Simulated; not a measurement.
**Born effective charge (magnitude) of some rock-salt solids**

Method: PBE (PAW). References are measured values at room or unstated temperature, uncorrected, so that the deviations hold thermal and zero-point effects besides the level's error.

Values in e.

| solid | reference | PBE | deviation (%) |
|---|---|---|---|
| rock-salt NaCl | 1.1 | 1.11 | +0.9 |
| rock-salt CaO | 2.26 | 2.35 | +4.0 |
| rock-salt LiF | 1.04† | 1.05 | +1.0 |
| rock-salt MgO | 1.96 (1.96–2.02) | 2.00 | +2.0 |
| rock-salt NaF | 1.02 | 1.02 | 0.0 |
| rock-salt LiCl | 1.23† | 1.19 | -3.3 |
| rock-salt SrO | 2.47 (2.34–2.47) | 2.44 | -1.2 |
| rock-salt BaO | 2.69 (2.69–2.97) | 2.73 | +1.5 |

Over these 8 solids the mean deviation is +0.6 %, the mean absolute deviation 1.7 % (median 1.4 %), and the worst case rock-salt CaO at +4.0 %; the value is above the reference in 5 of 8 cases.

Spin–orbit coupling is left out, also for the solids with elements from indium on (rock-salt BaO); its size isn't shown.

† marks references with one source in our tables, § those from which another value on file, of any temperature, differs by over 15 %.

Brackets give the range of our sources, which can hold other temperatures.

Differences are worked out from the printed values.

Each level is taken at its own relaxed cell. The program's density-functional and Hartree–Fock values are scalar-relativistic unless marked +SOC, with PAW data made under PBE.

Not in this set, of the rock-salt solids with a reference value in our tables and a result at some level: 1 for sources at odds (rock-salt LiH). These can be a level's worst cases. Values held back for tests aren't counted. Layered and molecular crystals are counted apart.

References as tabulated in Posternak et al. (1997), arXiv:cond-mat/9702086; arXiv:2311.05107; Shukla (2000), arXiv:cond-mat/0002285.
